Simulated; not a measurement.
Input:

Mg₂Sn:
```
CELL_PARAMETERS angstrom
      0.00000     3.37293     3.37293
      3.37293     0.00000     3.37293
      3.37293     3.37293     0.00000
ATOMIC_POSITIONS crystal
  Sn 0.00000 0.00000 0.00000
  Mg 0.25000 0.25000 0.25000
  Mg 0.75000 0.75000 0.75000
```

This is the PBEsol-relaxed structure.

All from the unnamed program at the PBEsol level (PAW), unless another level is named. Give the density of states at the Fermi level.

0.04 states/eV per atom (mean over ±0.08 eV).

Predict the formation energy from the elements (no fitted shifts).

-0.21 eV/atom.

Give the gap with spin–orbit coupling.

none (metallic).

Space group Fm-3m (fluorite or antifluorite type). The PBEsol relaxation kept the symmetry of its start. The measured gap is 0.36 eV (indirect, Γ–X; temperature not stated; as given in Byungki Ryu, Sungjin Park, Eun-Ae Choi et al., Journal of the Korean Physical Society (2019), arXiv:1905.06140), which this level misses. The references are the lowest solids computed at this level, not always the standard phases. Spin–orbit coupling is left out wherever it is not named.

Potentials: the later of the program's two PAW sets.
